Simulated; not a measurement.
Problem. CaB6 in space group Pm-3m (No. 221; Ca on 1a, B on 6f) is relaxed with r²SCAN in a plane-wave PAW code. What lattice parameters of the conventional cell result?

Solution. a = 4.137 Å.

Problem. Give the free coordinates with the occupied sites.

Solution. In one choice of origin and axes:

| atom | site | symmetry | x | y | z |
|---|---|---|---|---|---|
| Ca | 1a | m-3m | 0.0000 | 0.0000 | 0.0000 |
| B | 6f | 4m.m | 0.2020 | 0.5000 | 0.5000 |

Problem. Is it a metal or does it have a gap at this level?

Solution. No gap at this level.

Measured, for comparison: gap (eV) 1.00 [temperature not stated; as given in Zhigang Wu, D. J. Singh, R. E. Cohen, Physical Review B (2004), arXiv:cond-mat/0401246] against 0.00; a (Å) 4.151 [temperature not stated; as given in David J. Singh, Physical Review B (2010), arXiv:1009.1807] against 4.137. The calculation is for a static lattice.

The r²SCAN relaxation kept the symmetry of its start.

Potentials: the later of the program's two PAW sets.
